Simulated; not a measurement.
One crystal and one scan (energy against volume) at two levels, PBE (plane waves to 420 eV, PAW, scalar-relativistic) and r2SCAN (plane waves to 500 eV, PAW, scalar-relativistic), each from its own relaxed cell and on its own mesh. The cell shown is that of PBE.

AlP (zinc blende)

```xyz
2
Lattice="0.0000 2.7537 2.7537 2.7537 0.0000 2.7537 2.7537 2.7537 0.0000" Properties=species:S:1:pos:R:3 pbc="T T T"
P      1.3768     1.3768     1.3768
Al     0.0000     0.0000     0.0000
```

E(V) scan at fixed shape, V₀ the volume above. Symmetry pins the atoms to their sites.

E stands for the smeared free energy. AlP was relaxed with its symmetry unable to fall. The PAW data are the program's earlier set. Percentages come from the unrounded values. Both scans cover V/V₀ from 0.940 to 1.060.

| quantity | PBE | r2SCAN | PBE − r2SCAN |
|---|---|---|---|
| Lattice constant a (Å) | 5.507 | 5.478 | +0.029 (+0.5 %) |
| Band gap of the relaxed cell, no spin-orbit coupling (eV) | 1.63 | 1.93 | -0.30 (-15 %) |
| Pressure at the smallest volume (GPa) | 5.81 | 6.34 | -0.53 (-8.4 %) |
| Energy cost of the largest compression (meV/atom) | 21.5 | 23.2 | -1.7 (-7 %) |
| Energy cost of the largest expansion (meV/atom) | 17.5 | 18.9 | -1.4 (-7 %) |
| Bulk modulus B₀ (third-order Birch-Murnaghan fit) (GPa) | 82.6 | 90.4 | -7.8 (-8.6 %) |
| Pressure derivative B₀′ (fit) | 4.2 | 4.1 | +0.1 (+3 %) |
| Pressure for 5 % compression (fit) (GPa) | 4.7 | 5.1 | -0.4 (-8 %) |

PBE gives the higher value for: lattice constant a. PBE gives the lower value for: band gap of the relaxed cell, no spin-orbit coupling; pressure at the smallest volume; energy cost of the largest compression; energy cost of the largest expansion; bulk modulus B₀; pressure for 5 % compression. For the lattice constant a the reference is 5.451 Å (measured, corrected to the static lattice; as given in Daniel Mejia-Rodriguez, S. B. Trickey, Physical Review B (2018), arXiv:1807.09216): r2SCAN lies nearer. For the bulk modulus B₀ the reference is 87.4 GPa (measured, corrected to the static lattice; as given in Daniel Mejia-Rodriguez, S. B. Trickey, Physical Review B (2018), arXiv:1807.09216): within its tolerance of 5 % it doesn't tell which level is nearer.  Neither level is exact: the differences show how much the result hangs on the functional.

ΔE (meV/atom), each from the relaxed starting cell of its own level:

```json
[
 {"V/V₀": "0.940", "PBE": "21.5", "r2SCAN": "23.2"},
 {"V/V₀": "0.955", "PBE": "11.8", "r2SCAN": "12.7"},
 {"V/V₀": "0.970", "PBE": "5.1", "r2SCAN": "5.5"},
 {"V/V₀": "0.985", "PBE": "1.2", "r2SCAN": "1.3"},
 {"V/V₀": "1.000", "PBE": "0.0", "r2SCAN": "0.0"},
 {"V/V₀": "1.015", "PBE": "1.2", "r2SCAN": "1.3"},
 {"V/V₀": "1.030", "PBE": "4.6", "r2SCAN": "5.0"},
 {"V/V₀": "1.045", "PBE": "10.1", "r2SCAN": "10.9"},
 {"V/V₀": "1.060", "PBE": "17.5", "r2SCAN": "18.9"}
]
```

(A scan under strain: stresses follow from slopes of the energy per volume, elastic moduli from its curvatures.)
